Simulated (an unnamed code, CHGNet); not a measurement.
## Enthalpy of formation of B20 (FeSi-type) RuSi: levels of theory against measurement

Reference value: -0.602 ± 0.02 eV/atom (measured, 298 K, copied from a table, unchecked, not corrected to a static lattice; as tabulated in Wang et al. (2021), doi:10.1038/s41598-021-94550-5).

**Question.** What do CHGNet 0.3.0, LDA, PBE, PBEsol, r²SCAN, HSE06, PBE0 give, and how far is each from the reference?

**Answer.** 
```
level (code)     value (eV/atom)  difference (eV/atom)
---------------  ---------------  --------------------
CHGNet 0.3.0              -0.723                -0.121
LDA (unnamed code)              -0.695                -0.093
PBE (unnamed code)              -0.634                -0.032
PBEsol (unnamed code)           -0.706                -0.104
r²SCAN (unnamed code)           -0.661                -0.059
HSE06 (unnamed code)            -0.861                -0.259
PBE0 (unnamed code)             -0.903                -0.301
```

Once the reference is moved by up to 0.100 eV/atom (a margin picked here for doubts on the reference and the settings, and for temperature and zero-point motion) and values within 0.010 eV/atom count as equal, the nearest can be PBE (-0.032 eV/atom), r²SCAN (-0.059 eV/atom), LDA (-0.093 eV/atom) or PBEsol (-0.104 eV/atom). Farthest off among them: PBE0 (-0.301 eV/atom).

The measured value isn't corrected to a static lattice, so vibrations enter the comparison.  CHGNet 0.3.0: the energies of CHGNet 0.3.0 can hold anion corrections fitted to measured formation enthalpies. Each level is taken at its own relaxed cell. Cutoffs and k meshes differ between the levels. The unnamed code's density-functional and Hartree–Fock values are scalar-relativistic unless marked +SOC, with PAW data made under PBE.

Machine-learned potentials (CHGNet 0.3.0) are trained on DFT data: a solid inside that data is no test of them.

Differences are worked out from the printed values.

The unnamed code is a quantum-chemistry and plane-wave program.
